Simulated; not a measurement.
Ag2O in space group Pn-3m (No. 224; Ag on 4c, O on 2a), plane-wave PAW PBEsol, all energies at zero smearing, with the estimated change up to a 700 eV cutoff added, with one set of potentials and settings (totals compare only within such a set). Cell of 6 atoms (4 Ag, 2 O): -31205.829 eV.

```tsv
element	reference phase	E (eV/atom)
Ag	P6_3/mmc, 4 atoms in the cell	-7522.2452
O	C2/m, 4 atoms in the cell, spin-polarised	-558.3554
```

Formation energy per atom, worked out: (-31205.829 − 4×(-7522.2452) − 2×(-558.3554))/6 = -0.023 eV/atom (-2 kJ per mol of atoms), at 0 K, without zero-point energy or fitted corrections.

Measured, for comparison: ΔH_f (eV/atom) -0.11 [room temperature; 298 K; as given in arXiv:1811.08952] against -0.02. The calculation is for a static lattice.

The PBEsol relaxation kept the symmetry of its start. At this level the phase is mechanically unstable. No spin polarisation was allowed. The references are the lowest solids computed at this level, not always the standard phases (solids in place of the gases).

Potentials: the later of the program's two PAW sets.
